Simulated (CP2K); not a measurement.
# CClF3 (SMILES FC(F)(F)Cl): BLYP-D3(BJ)/DZVP-MOLOPT-SR-GTH (core potential), part 2 of 2

CP2K 2026.2.

### Step 3. The distorted shape

molecule.inp

```
&GLOBAL
  PROJECT_NAME molecule
  RUN_TYPE ENERGY
  PRINT_LEVEL MEDIUM
&END GLOBAL

&FORCE_EVAL
  METHOD QUICKSTEP
  &DFT
    BASIS_SET_FILE_NAME BASIS_MOLOPT
    POTENTIAL_FILE_NAME GTH_POTENTIALS
    CHARGE 0
    MULTIPLICITY 1
    &QS
      METHOD GPW
      EPS_DEFAULT 1.0E-10
    &END QS
    &MGRID
      CUTOFF 400
      REL_CUTOFF 50
      NGRIDS 4
    &END MGRID
    &POISSON
      PERIODIC NONE
      POISSON_SOLVER MULTIPOLE
    &END POISSON
    &SCF
      SCF_GUESS ATOMIC
      EPS_SCF 1.0E-06
      MAX_SCF 40
      &OT ON
        MINIMIZER CG
        PRECONDITIONER FULL_SINGLE_INVERSE
      &END OT
      &OUTER_SCF
        EPS_SCF 1.0E-06
        MAX_SCF 10
      &END OUTER_SCF
    &END SCF
    &XC
      &XC_FUNCTIONAL BLYP
      &END XC_FUNCTIONAL
      &VDW_POTENTIAL
        POTENTIAL_TYPE PAIR_POTENTIAL
        &PAIR_POTENTIAL
          TYPE DFTD3(BJ)
          PARAMETER_FILE_NAME dftd3.dat
          REFERENCE_FUNCTIONAL BLYP
          R_CUTOFF 15
        &END PAIR_POTENTIAL
      &END VDW_POTENTIAL
    &END XC
    &PRINT
      &MOMENTS
        PERIODIC F
        REFERENCE COM
        MAX_MOMENT 1
      &END MOMENTS
      &MO_CUBES
        NLUMO 3
        NHOMO -1
        WRITE_CUBE F
      &END MO_CUBES
      &HIRSHFELD OFF
      &END HIRSHFELD
    &END PRINT
  &END DFT
  &SUBSYS
    &CELL
      ABC [angstrom] 9.1 10.7 9.7
      PERIODIC NONE
    &END CELL
    &COORD
      UNIT bohr
      F     -0.0171814    -2.3007378     3.6913135
      C     -0.4251733    -2.4927340     1.2346696
      F     -2.7824176    -3.2336956     0.8695745
      F      1.1128748    -4.2246679     0.3000110
      Cl     0.5221313     2.7652362    -1.4324124
    &END COORD
    &TOPOLOGY
      &CENTER_COORDINATES
      &END CENTER_COORDINATES
    &END TOPOLOGY
    &KIND F
      BASIS_SET DZVP-MOLOPT-SR-GTH-q7
      POTENTIAL GTH-BLYP-q7
    &END KIND
    &KIND C
      BASIS_SET DZVP-MOLOPT-SR-GTH-q4
      POTENTIAL GTH-BLYP-q4
    &END KIND
    &KIND Cl
      BASIS_SET DZVP-MOLOPT-SR-GTH-q7
      POTENTIAL GTH-BLYP-q7
    &END KIND
  &END SUBSYS
&END FORCE_EVAL
```

Started as:

```
$ OMP_NUM_THREADS=1 cp2k.psmp molecule.inp > molecule.out
```

Output:

```text
CP2K| version string:                                       CP2K version 2026.2
 CP2K| Input file name                                              molecule.inp

 GLOBAL| Basis set file name                                        BASIS_MOLOPT
 GLOBAL| Potential file name                                      GTH_POTENTIALS
 GLOBAL| Coordinate file name                                      __STD_INPUT__
 GLOBAL| Method name                                                        CP2K
 GLOBAL| Project name                                                   molecule
 GLOBAL| Run type                                                         ENERGY
 GLOBAL| FFT library                                                       FFTW3
 GLOBAL| Diagonalization library                                       ScaLAPACK
 GLOBAL| Global print level                                               MEDIUM
 GLOBAL| Total number of message passing processes                             1
 GLOBAL| Number of threads for this process                                    1
 GLOBAL| CPU model name                                                  UNKNOWN

 CELL| Volume [angstrom^3]:                                           944.489000
 CELL| Vector a [angstrom]:       9.100     0.000     0.000   |a| =     9.100000
 CELL| Vector b [angstrom]:       0.000    10.700     0.000   |b| =    10.700000
 CELL| Vector c [angstrom]:       0.000     0.000     9.700   |c| =     9.700000
 CELL| Angle (b,c), alpha [degree]:                                    90.000000
 CELL| Angle (a,c), beta  [degree]:                                    90.000000
 CELL| Angle (a,b), gamma [degree]:                                    90.000000
 CELL| Numerically orthorhombic:                                             YES
 CELL| Periodicity                                                          NONE

 GENERATE|  Preliminary Number of Bonds generated:                             0
 GENERATE|  Achieved consistency in connectivity generation.

 PW_GRID| Information for grid number                                          1
 PW_GRID| Cutoff [a.u.]                                                     27.8
 PW_GRID| spherical cutoff:                                                   NO
 PW_GRID|   Bounds   1              0      49                Points:          50
 PW_GRID|   Bounds   2              0      49                Points:          50
 PW_GRID|   Bounds   3              0      49                Points:          50
 PW_GRID| Volume element (a.u.^3)  0.5099E-01     Volume (a.u.^3)      6373.7278
 PW_GRID| Grid span                                                    HALFSPACE

 DFT| Spin restricted Kohn-Sham (RKS) calculation                            RKS
 DFT| Multiplicity                                                             1
 DFT| Number of spin states                                                    1
 DFT| Charge                                                                   0
 DFT| Self-interaction correction (SIC)                                       NO
 DFT| Cutoffs: density                                              1.000000E-10
 DFT|          gradient                                             1.000000E-10
 DFT|          tau                                                  1.000000E-10
 DFT|          cutoff_smoothing_range                               0.000000E+00
 DFT| XC density smoothing                                                  NONE
 DFT| XC derivatives                                                          PW

 FUNCTIONAL| BECKE88:
 FUNCTIONAL| LYP:

 vdW POTENTIAL|                                                   Pair Potential
 vdW POTENTIAL|          DFT-D3 (Version 3.1)
 vdW POTENTIAL|          Potential Form: S. Grimme et al, JCP 132: 154104 (2010)
 vdW POTENTIAL|          BJ Damping: S. Grimme et al, JCC 32: 1456 (2011)
 vdW POTENTIAL|          Cutoff Radius [Bohr]:                             28.35
 vdW POTENTIAL|          s6 Scaling Factor:                               1.0000
 vdW POTENTIAL|          a1 Damping Factor:                               0.4298
 vdW POTENTIAL|          s8 Scaling Factor:                               2.6996
 vdW POTENTIAL|          a2 Damping Factor:                               4.2359
 vdW POTENTIAL|          Cutoff for CN calculation:                   0.1000E-05

 QS| Method:                                                                 GPW
 QS| Density plane wave grid type                        NON-SPHERICAL FULLSPACE
 QS| Number of grid levels:                                                    4
 QS| Density cutoff [a.u.]:                                                200.0
 QS| Multi grid cutoff [a.u.]: 1) grid level                               200.0
 QS|                           2) grid level                                66.7
 QS|                           3) grid level                                22.2
 QS|                           4) grid level                                 7.4
 QS| Grid level progression factor:                                          3.0
 QS| Relative density cutoff [a.u.]:                                        25.0
 QS| Interaction thresholds: eps_pgf_orb:                                1.0E-05
 QS|                         eps_filter_matrix:                          0.0E+00
 QS|                         eps_core_charge:                            1.0E-12
 QS|                         eps_rho_gspace:                             1.0E-10
 QS|                         eps_rho_rspace:                             1.0E-10
 QS|                         eps_gvg_rspace:                             1.0E-05
[... 167 lines left out ...]
                  Iteration          Convergence                     Energy [au]
[... 10 lines left out ...]
                                   Potential Energy ::          -42.723960918401
[... 4 lines left out ...]
                       Total Pseudopotential Energy ::          -59.560403351824
[... 30 lines left out ...]
 Energy components [Hartree]           Total Energy ::           -5.248071285029
[... 4 lines left out ...]
                                        Core Energy ::           -8.436642066311
[... 3 lines left out ...]
                       Local Pseudopotential Energy ::          -12.844495678318
[... 30 lines left out ...]
                                        Band Energy ::           -2.955750093753
[... 4 lines left out ...]
                                          XC Energy ::           -2.744120938794
[... 3 lines left out ...]
                    Nonlocal Pseudopotential Energy ::            3.129802784638
[... 38 lines left out ...]
  Decoupling Energy:                                               0.0004031166
[... 7 lines left out ...]
  Decoupling Energy:                                               0.0015746048
[... 7 lines left out ...]
  Decoupling Energy:                                               0.0008962288
[... 7 lines left out ...]
  Decoupling Energy:                                               0.0004692978
[... 7 lines left out ...]
  Decoupling Energy:                                               0.0003575303
[... 7 lines left out ...]
  Decoupling Energy:                                               0.0001993066
[... 7 lines left out ...]
  Decoupling Energy:                                               0.0001828248
[... 7 lines left out ...]
  Decoupling Energy:                                               0.0001174073
[... 7 lines left out ...]
  Decoupling Energy:                                               0.0001446155
[... 7 lines left out ...]
  Decoupling Energy:                                               0.0002365029
[... 7 lines left out ...]
  Decoupling Energy:                                               0.0002666751
[... 7 lines left out ...]
  Decoupling Energy:                                               0.0002741952
[... 7 lines left out ...]
  Decoupling Energy:                                               0.0002578294
[... 7 lines left out ...]
  Decoupling Energy:                                               0.0002533652
[... 7 lines left out ...]
  Decoupling Energy:                                               0.0002486403
[... 7 lines left out ...]
  Decoupling Energy:                                               0.0002524481
[... 7 lines left out ...]
  Decoupling Energy:                                               0.0002568800
[... 7 lines left out ...]
  Decoupling Energy:                                               0.0002571598
[... 7 lines left out ...]
  Decoupling Energy:                                               0.0002571752
[... 7 lines left out ...]
  Decoupling Energy:                                               0.0002563305
[... 14 lines left out ...]
  Dispersion energy:                                           -0.00448477176556
[... 17 lines left out ...]
  Decoupling Energy:                                               0.0002561770
[... 7 lines left out ...]
  Decoupling Energy:                                               0.0002574200
[... 7 lines left out ...]
  Decoupling Energy:                                               0.0002564728
[... 7 lines left out ...]
  Decoupling Energy:                                               0.0002571343
[... 7 lines left out ...]
  Decoupling Energy:                                               0.0002570018
     9 OT CG       0.47E-01    0.8     0.00001677       -93.2121966308 -1.63E-08
  Decoupling Energy:                                               0.0002570183
     - OT LS       0.56E-01    0.4                      -93.2121966388
  Decoupling Energy:                                               0.0002570216
    10 OT CG       0.56E-01    0.8     0.00000771       -93.2121966390 -8.26E-09
  Decoupling Energy:                                               0.0002570018
     - OT LS       0.50E-01    0.4                      -93.2121966405
  Decoupling Energy:                                               0.0002570041
    11 OT CG       0.50E-01    0.9     0.00000692       -93.2121966406 -1.54E-09
  Decoupling Energy:                                               0.0002569902
     - OT LS       0.41E-01    0.4                      -93.2121966416
  Decoupling Energy:                                               0.0002569925
    12 OT CG       0.41E-01    0.8     0.00000308       -93.2121966416 -1.03E-09
  Decoupling Energy:                                               0.0002570039
     - OT LS       0.71E-01    0.4                      -93.2121966419
  Decoupling Energy:                                               0.0002570120
    13 OT CG       0.71E-01    0.8     0.00000204       -93.2121966420 -3.52E-10
  Decoupling Energy:                                               0.0002570181
     - OT LS       0.55E-01    0.4                      -93.2121966421
  Decoupling Energy:                                               0.0002570167
    14 OT CG       0.55E-01    0.8     0.00000106       -93.2121966421 -1.20E-10
  Decoupling Energy:                                               0.0002570046
     - OT LS       0.45E-01    0.4                      -93.2121966421
  Decoupling Energy:                                               0.0002570068
    15 OT CG       0.45E-01    0.8     0.00000059       -93.2121966421 -2.66E-11

  *** SCF run converged in    15 steps ***

  Electronic density on regular grids:        -32.0000000262       -0.0000000262
  Core density on regular grids:               31.9999999988       -0.0000000012
  Total charge density on r-space grids:       -0.0000000274
  Total charge density g-space grids:          -0.0000000274

  Overlap energy of the core charge distribution:               0.00000001434114
  Self energy of the core charge distribution:               -240.98501144696843
  Core Hamiltonian energy:                                     66.05848536529956
  Hartree energy:                                             100.09479008849991
  Exchange-correlation energy:                                -18.37597589150365
  Dispersion energy:                                           -0.00448477176556

  Total energy:                                               -93.21219664209704

  outer SCF iter =    2 RMS gradient =   0.59E-06 energy =        -93.2121966421
  outer SCF loop converged in   2 iterations or  108 steps

 !-----------------------------------------------------------------------------!
                     Mulliken Population Analysis

 #  Atom  Element  Kind  Atomic population                           Net charge
       1     F        1          7.059222                             -0.059222
       2     C        2          3.576247                              0.423753
       3     F        1          7.060891                             -0.060891
       4     F        1          7.060914                             -0.060914
       5     Cl       3          7.242726                             -0.242726
 # Total charge                             32.000000                 -0.000000

 !-----------------------------------------------------------------------------!

 ELECTRIC/MAGNETIC MOMENTS
  Reference Point [Bohr]              9.25457643      9.71671670      8.57560093
  Charges
    Electronic=    -32.00000000    Core=    32.00000000    Total=    -0.00000000
  Dipoles are based on the traditional operator.
  Dipole moment [Debye]
    X= -0.5380780E+00 Y= -0.2991366E+01 Z=  0.1519408E+01  Total=      3.3979995

  Eigenvalues of the occupied subspace spin            1
 ---------------------------------------------
      -1.29296338     -1.20573240     -1.20454200     -0.69465261
      -0.69101584     -0.60389078     -0.60318699     -0.55631695
      -0.47954580     -0.47850214     -0.44366960     -0.44243375
      -0.42151195     -0.28479444     -0.24581026     -0.24559105
 Fermi Energy [eV] :   -6.682872

  Using OT eigensolver for additional unoccupied orbitals spin            1
  Lowest Eigenvalues of the unoccupied subspace spin            1
 -----------------------------------------------------
 OT| Eigensolver reached convergence in 53 iterations
      -0.23686473      0.07293045      0.07313109

 HOMO - LUMO gap [eV] :    0.237455

 ENERGY| Total FORCE_EVAL ( QS ) energy [hartree]            -93.212196642097041

 MEMORY| Estimated peak process memory [MiB]                                 839

 -------------------------------------------------------------------------------
 ----                             MULTIGRID INFO                            ----
 -------------------------------------------------------------------------------
 count for grid        1:          10514          cutoff [a.u.]          200.00
 count for grid        2:           6473          cutoff [a.u.]           66.67
 count for grid        3:           2825          cutoff [a.u.]           22.22
 count for grid        4:            362          cutoff [a.u.]            7.41
 total gridlevel count  :          20174

 -------------------------------------------------------------------------------
 -                                                                             -
 -                                T I M I N G                                  -
 -                                                                             -
 -------------------------------------------------------------------------------
 SUBROUTINE                       CALLS  ASD         SELF TIME        TOTAL TIME
                                MAXIMUM       AVERAGE  MAXIMUM  AVERAGE  MAXIMUM
 CP2K                                 1  1.0    0.147    0.147   70.831   70.831
 qs_energies                          1  2.0    0.000    0.000   70.254   70.254
 scf_env_do_scf                       1  3.0    0.000    0.000   69.732   69.732
 scf_env_do_scf_inner_loop          108  4.0    0.058    0.058   64.472   64.472
 qs_ks_update_qs_env                110  5.0    0.001    0.001   51.329   51.329
 rebuild_ks_matrix                  108  6.0    0.000    0.000   51.322   51.322
 qs_ks_build_kohn_sham_matrix       108  7.0    0.016    0.016   51.321   51.321
 fft_wrap_pw1pw2                   1365 10.1    0.034    0.034   42.893   42.893
 fft_wrap_pw1pw2_200                873 11.7    0.280    0.280   41.401   41.401
 qs_vxc_create                      108  8.0    0.002    0.002   39.320   39.320
 xc_vxc_pw_create                    55  9.0    0.519    0.519   26.916   26.916
 fft3d_s                           1366 12.1   26.492   26.492   26.503   26.503
 xc_pw_derive                       489 11.0    0.006    0.006   25.403   25.403
 xc_rho_set_and_dset_create         108 10.0    2.961    2.961   24.578   24.578
 qs_rho_update_rho_low              109  5.0    0.001    0.001   14.389   14.389
 -------------------------------------------------------------------------------

 -------------------------------------------------------------------------------
```

It took 71 s on 1 thread of Arm Neoverse V2, shared host; peak memory 0.81 GiB.

### Step 4. Outcome

This closing draws on all 2 parts.

At BLYP-D3(BJ)/DZVP-MOLOPT-SR-GTH (core potential):

| quantity | value |
| --- | --- |
| first shape: total energy | -93.33036 Eh |
| first shape: dipole moment | 0.40 D |
| first shape: HOMO energy | -8.22 eV |
| first shape: LUMO energy | -0.95 eV |
| first shape: HOMO–LUMO gap | 7.27 eV |
| first shape: dispersion energy | -15.81 kJ/mol |
| distorted shape: total energy | -93.21220 Eh |
| distorted shape: dipole moment | 3.40 D |
| distorted shape: HOMO energy | -6.68 eV |
| distorted shape: LUMO energy | -6.45 eV |
| distorted shape: HOMO–LUMO gap | 0.24 eV |
| distorted shape: dispersion energy | -11.77 kJ/mol |
| energy change with the C2–Cl5 bond stretched from 1.756 to 3.160 Å | 3.215 eV |

One bond (distorted shape) is far stretched, which a spin-restricted single reference describes badly; a broken-symmetry solution may lie lower. With the C2–Cl5 bond stretched from 1.756 to 3.160 Å the energy rises by 3.22 eV (310 kJ/mol). The first shape isn't relaxed at this level, so the change isn't measured from a minimum. A restricted reference can't describe the breaking bond well at this length. The measured dipole moment is 0.50 D (NIST CCCBDB); the computed value is 0.10 D (20 %) too low.
